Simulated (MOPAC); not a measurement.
Job for MOPAC: PM6 on C2H4O2 (SMILES COC=O), a point of a torsion scan.

```
PM6 1SCF PRECISE CHARGE=0 THREADS=1
C2H4O2

C     -1.02655000 1    -0.16746155 1     0.03754772 1
O      0.28333728 1    -0.69207551 1    -0.17162709 1
C      1.30130504 1     0.14580299 1    -0.06821712 1
O      1.30910725 1     1.20703999 1     0.48039812 1
H     -1.47878142 1     0.04256331 1    -0.93271189 1
H     -1.60521974 1    -0.92656943 1     0.56033163 1
H     -0.97383884 1     0.74634080 1     0.63209349 1
H      2.19975125 1    -0.34524273 1    -0.48046740 1
```

The log:

```
*******************************************************************************
 **                                                                           **
 **                              MOPAC v23.2.5                                **
 **                                                                           **
 *******************************************************************************
 ** MOPAC's Digital Object Identifier: https://doi.org/10.5281/zenodo.6511958 **
 **                                                                           **
 ** Please cite the open-source release paper for use of this MOPAC version:  **
 ** J. E. Moussa and J. J. P. Stewart (2026)                                  **
 ** MOPAC: An open-source semiempirical molecular orbital program             **
 ** J. Open Source Softw., 11(119), 8025, https://doi.org/10.21105/joss.08025 **
 *******************************************************************************

                              PM6 CALCULATION RESULTS

 *******************************************************************************
 *  PM6        - The PM6 Hamiltonian to be used
 *
 *
 *
 *                 CHARGE ON SYSTEM = 0
 *
 *
 *
 *  PRECISE    - TIGHTER CRITERIA TO BE USED
 *  1SCF       - DO 1 SCF AND THEN STOP
 *  THREADS=1  - MULTI-THREADING NOT USED
 *  T=         - A TIME OF 172800.0 SECONDS REQUESTED
 *  DUMP=N     - RESTART FILE WRITTEN EVERY 7200.0 SECONDS REQUESTED
 *******************************************************************************
PM6 1SCF PRECISE CHARGE=0 THREADS=1
 C2H4O2

   ATOM   CHEMICAL          X               Y               Z
  NUMBER   SYMBOL      (ANGSTROMS)     (ANGSTROMS)     (ANGSTROMS)

     1       C         -1.02655000  *  -0.16746155  *   0.03754772  *
     2       O          0.28333728  *  -0.69207551  *  -0.17162709  *
     3       C          1.30130504  *   0.14580299  *  -0.06821712  *
     4       O          1.30910725  *   1.20703999  *   0.48039812  *
     5       H         -1.47878142  *   0.04256331  *  -0.93271189  *
     6       H         -1.60521974  *  -0.92656943  *   0.56033163  *
     7       H         -0.97383884  *   0.74634080  *   0.63209349  *
     8       H          2.19975125  *  -0.34524273  *  -0.48046740  *



          CARTESIAN COORDINATES

    NO.       ATOM           X           Y           Z

     1         C         -1.0266     -0.1675      0.0375
     2         O          0.2833     -0.6921     -0.1716
     3         C          1.3013      0.1458     -0.0682
     4         O          1.3091      1.2070      0.4804
     5         H         -1.4788      0.0426     -0.9327
     6         H         -1.6052     -0.9266      0.5603
     7         H         -0.9738      0.7463      0.6321
     8         H          2.1998     -0.3452     -0.4805

 General Reference for PM6:
 "Optimization of Parameters for Semiempirical Methods V: Modification of NDDO Approximations
 and Application to 70 Elements", J. J. P. Stewart, J. Mol. Mod., 13, 1173-1213 (2007)
 URL: https://link.springer.com/article/10.1007/s00894-007-0233-4

           Empirical Formula: C2 H4 O2  =     8 atoms



      MOLECULAR POINT GROUP   :   C1


      RHF CALCULATION, NO. OF DOUBLY OCCUPIED LEVELS = 12


 -------------------------------------------------------------------------------
 PM6 1SCF PRECISE CHARGE=0 THREADS=1
 C2H4O2



     1SCF WAS SPECIFIED, SO BFGS WAS NOT USED
     SCF FIELD WAS ACHIEVED


                              PM6 CALCULATION
                                                       MOPAC v23.2.5 Linux




          FINAL HEAT OF FORMATION =        -80.97659 KCAL/MOL =    -338.80605 KJ/MOL


          COSMO AREA              =         91.85 SQUARE ANGSTROMS
          COSMO VOLUME            =         74.05 CUBIC ANGSTROMS

          IONIZATION POTENTIAL    =         11.172791 EV
          HOMO LUMO ENERGIES (EV) =        -11.173  0.512
          NO. OF FILLED LEVELS    =         12
          MOLECULAR WEIGHT        =         60.0524         POINT GROUP:  C1

          MOLECULAR DIMENSIONS (Angstroms)

            Atom       Atom       Distance
            H     8    H     6     3.98736
            O     4    H     5     2.25106
            H     7    H     6     1.37744


          SCF CALCULATIONS        =          1





   ATOM   CHEMICAL          X               Y               Z
  NUMBER   SYMBOL      (ANGSTROMS)     (ANGSTROMS)     (ANGSTROMS)

     1       C         -1.02655000  *  -0.16746155  *   0.03754772  *
     2       O          0.28333728  *  -0.69207551  *  -0.17162709  *
     3       C          1.30130504  *   0.14580299  *  -0.06821712  *
     4       O          1.30910725  *   1.20703999  *   0.48039812  *
     5       H         -1.47878142  *   0.04256331  *  -0.93271189  *
     6       H         -1.60521974  *  -0.92656943  *   0.56033163  *
     7       H         -0.97383884  *   0.74634080  *   0.63209349  *
     8       H          2.19975125  *  -0.34524273  *  -0.48046740  *

                             CARTESIAN COORDINATES

   1    C       -1.026550000    -0.167461550     0.037547720
   2    O        0.283337280    -0.692075510    -0.171627090
   3    C        1.301305040     0.145802990    -0.068217120
   4    O        1.309107250     1.207039990     0.480398120
   5    H       -1.478781420     0.042563310    -0.932711890
   6    H       -1.605219740    -0.926569430     0.560331630
   7    H       -0.973838840     0.746340800     0.632093490
   8    H        2.199751250    -0.345242730    -0.480467400


           Empirical Formula: C2 H4 O2  =     8 atoms



      MOLECULAR POINT GROUP   :   C1


                  EIGENVALUES
 -32.73208 -31.62376 -26.73748 -22.51726 -18.52557 -17.22433 -17.03331 -14.68274
 -14.56099 -13.09844 -11.60574 -11.17279   0.51235   1.35586   3.34903   4.02365
   4.65252   4.96208   5.08200   5.55712


              NET ATOMIC CHARGES AND DIPOLE CONTRIBUTIONS

  ATOM NO.   TYPE          CHARGE      No. of ELECS.   s-Pop       p-Pop
    1          C          -0.205781        4.2058     1.09537     3.11041
    2          O          -0.396019        6.3960     1.82096     4.57506
    3          C           0.491921        3.5081     1.11579     2.39229
    4          O          -0.500872        6.5009     1.84249     4.65839
    5          H           0.147756        0.8522     0.85224
    6          H           0.158214        0.8418     0.84179
    7          H           0.162852        0.8371     0.83715
    8          H           0.141929        0.8581     0.85807
 DIPOLE           X         Y         Z       TOTAL
 POINT-CHG.    -1.131    -1.403    -1.097     2.109
 HYBRID        -0.013     0.054     0.071     0.090
 SUM           -1.144    -1.349    -1.026     2.044


          ATOMIC ORBITAL ELECTRON POPULATIONS

     Atom    s        px        py        pz
    1  C   1.09537   0.82530   1.12927   1.15583
    2  O   1.82096   1.25785   1.51763   1.79958
    3  C   1.11579   0.86084   0.79763   0.73383
    4  O   1.84249   1.83123   1.36222   1.46494
    5  H   0.85224
    6  H   0.84179
    7  H   0.83715
    8  H   0.85807

 **********************
 *                    *
 * JOB ENDED NORMALLY *
 *                    *
 **********************




 == MOPAC DONE ==
```

The run finished.

Cost: about 0.020 core-seconds (a rough figure).
